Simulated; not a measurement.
Gas-phase enthalpy of formation at 298 K, by the atomisation route, of c1ccncc1 (SMILES; C5H5N, pyridine). Structures are relaxed separately at B3LYP-D3(BJ)/def2-TZVP. Correlated levels leave the core frozen unless marked. UHF or UKS for open shells. Spin-orbit coupling is left out. Non-relativistic. CBS(X,Y): correlation extrapolated as X^-3; Hartree-Fock from the larger set. The bracket is a focal-point correction in the basis named. Unstable Hartree-Fock reference: c1ccncc1. Thermal terms are rigid-rotor harmonic-oscillator values from B3LYP-D3(BJ) frequencies at 298.15 K and 1 atm. 1 Eh = 627.5095 kcal/mol.

```tsv
species	count	E, RI-MP2/CBS(cc-pVTZ,cc-pVQZ)+[CCSD(T)-MP2]/cc-pVTZ (Eh)	E, PBE/def2-TZVPD (Eh)	measured ΔHf at 0 K (kcal/mol)	H(298) - H(0) of the element (kcal/mol)
c1ccncc1	1	-247.95518	-248.05821	-	-
C atom	5	-37.79136	-37.79605	169.98	0.25
H atom	5	-0.49995	-0.49962	51.63	1.01
N atom	1	-54.53146	-54.53224	112.53	1.04
```

Molecule: zero-point energy 55.63, H(298) - H(0) 3.27 kcal/mol. The route leaves out scalar relativity and anharmonic zero-point terms, the atoms' spin-orbit terms, and in the frozen-core level the core correlation. Atomic data: G2/97 table in ASE.

Measured: 33.6 kcal/mol (G2/97 table in ASE (Curtiss et al.)). This is an older compilation, not checked against later work.

### Question
Work out De, D0 and ΔHf at 0 and 298 K at both levels, and their errors against the measured value.

### Answer

The atoms' values sum to 1220.58 (0 K) and 7.34 (thermal), in kcal/mol.
- RI-MP2/CBS(cc-pVTZ,cc-pVQZ)+[CCSD(T)-MP2]/cc-pVTZ: De = 1234.42; D0 = 1234.42 - 55.63 = 1178.79; ΔHf(0 K) = 1220.58 - 1178.79 = 41.79; ΔHf(298 K) = 41.79 + 3.27 - 7.34 = 37.72; error +4.1.
- PBE/def2-TZVPD: De = 1284.90; D0 = 1284.90 - 55.63 = 1229.27; ΔHf(0 K) = 1220.58 - 1229.27 = -8.69; ΔHf(298 K) = -8.69 + 3.27 - 7.34 = -12.76; error -46.4.
